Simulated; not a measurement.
## AlRu, first-principles data

AlRu:
```cif
data_AlRu
_chemical_formula_sum 'Al1 Ru1'
_space_group_name_H-M_alt 'P 1'
_space_group_IT_number 1
_cell_length_a 3.00403
_cell_length_b 3.00403
_cell_length_c 3.00403
_cell_angle_alpha 90.000
_cell_angle_beta 90.000
_cell_angle_gamma 90.000
loop_
_space_group_symop_operation_xyz
  'x, y, z'
loop_
_atom_site_label
_atom_site_type_symbol
_atom_site_fract_x
_atom_site_fract_y
_atom_site_fract_z
_atom_site_occupancy
Al1 Al 0.50000 0.50000 0.50000 1
Ru1 Ru 0.00000 0.00000 0.00000 1
```

Space group Pm-3m (No. 221), CsCl type; conventional cell a = 3.004 Å, b = 3.004 Å, c = 3.004 Å, α = 90.00°, β = 90.00°, γ = 90.00°.

Method: DFT-PBE with PAW potentials. Structure relaxed to zero pressure with the same functional. Other levels are named where they apply.

### Cell and energy

```yaml
volume_per_atom: 13.55 Å³
density: 7.84 g/cm³
Formation energy from the elements (no fitted shifts): -0.64 eV/atom
```

### Electronic structure

```yaml
electronic_character: metallic (no gap)
Density of states at the Fermi level: 0.83 states/eV per atom (mean over ±0.08 eV)
```

### Mechanics

```yaml
Bulk modulus (Birch–Murnaghan fit): 203 GPa
Pressure derivative B′: 4.4
```

Measured values beside these (the calculation is for a static lattice, so differences also hold thermal and zero-point effects unless the basis says static lattice):

| quantity | measured | PBE | basis and source |
|---|---|---|---|
| ΔH_f (eV/atom) | -0.64 | -0.64 | room temperature; 298 K; as given in Amanda Wang, Ryan Kingsbury, Matthew McDermott et al., Scientific Reports (2021), doi:10.1038/s41598-021-94550-5 |

Symmetry was held in the PBE relaxation. No spin polarisation was allowed. The references are the lowest solids computed at this level, not always the standard phases. Scalar-relativistic: spin–orbit coupling is off unless named, which matters more the heavier the elements.

Potentials: the later of the program's two PAW sets.
